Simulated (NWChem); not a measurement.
**PBE/def2-SVP run of C3H4O (cyclopropanone)**

Wanted: energy and forces of C3H4O (cyclopropanone). 

Program for the calculation: NWChem 7.3.0.

### Step 1. The system as given

C3H4O has 8 atoms, charge 0, and is taken as a singlet. SMILES: `O=C1CC1`. Geometry: relaxed at PBE0-D4/def2-TZVP.

Bond lengths: O1–C2 1.191 Å, C2–C3 1.461 Å, C2–C4 1.461 Å, C3–C4 1.559 Å, C3–H5 1.085 Å, C3–H6 1.085 Å, C4–H7 1.085 Å, C4–H8 1.085 Å. Some angles: O1–C2–C3 147.8°, O1–C2–C4 147.8°, C3–C2–C4 64.5°, C2–C3–C4 57.8°, C2–C4–C3 57.8°, C2–C3–H5 118.8°, C2–C3–H6 118.8°, C4–C3–H5 117.6°, C4–C3–H6 117.6°, C2–C4–H7 118.8°.

### Step 2. Energy and forces at PBE/def2-SVP

Contents of c3h4o.nw:

```
start c3h4o
memory total 2200 mb

geometry noautosym nocenter noautoz
 O       -1.866360       0.508710       0.864370
 C       -0.817550       0.222830       0.378650
 C        0.531030       0.648400       0.010540
 C        0.011210      -0.796200      -0.261680
 H        0.656030       1.307070      -0.842670
 H        1.269970       0.777560       0.794590
 H       -0.199200      -1.069440      -1.290510
 H        0.414850      -1.598930       0.346710
end

basis spherical bse
 * library def2-SVP
end

dft
 xc xpbe96 cpbe96
 mult 1
 grid xfine
 convergence energy 1e-08
 maxiter 100
 mulliken
end

task dft gradient
```

Run with:

```console
$ nwchem c3h4o.nw > c3h4o.out
```

Q: Predict the results. Wanted: total energy; dipole moment; HOMO energy; LUMO energy; HOMO–LUMO gap; largest force on an atom.

**Answer.** As computed:

At PBE/def2-SVP:

```
                quantity          value
            total energy  -191.51191 Eh
           dipole moment         2.48 D
             HOMO energy       -5.32 eV
             LUMO energy       -1.89 eV
           HOMO–LUMO gap        3.43 eV
largest force on an atom     1.536 eV/Å
```

In words: The run may have ended on a state above the lowest. The largest force is 1.54 eV/Å: the shape isn't a stationary point for this species at this level. The SCF solution is unstable: a lower one exists. Mulliken charges run from -0.13 on C3 to +0.07 on C2; they depend strongly on the basis. Experiment gives 2.67 D for the dipole moment (NIST CCCBDB), so the computed value is 0.19 D (7 %) too low.

**Sources of the measured values.**

NIST CCCBDB quotes, for the gas: dipole moment 2.67 D.

Run time: the NWChem run behind this (8 atoms in its input) took 38 s (wall time) on one thread of Intel Xeon 6975P-C (Granite Rapids). The host was shared with other jobs.
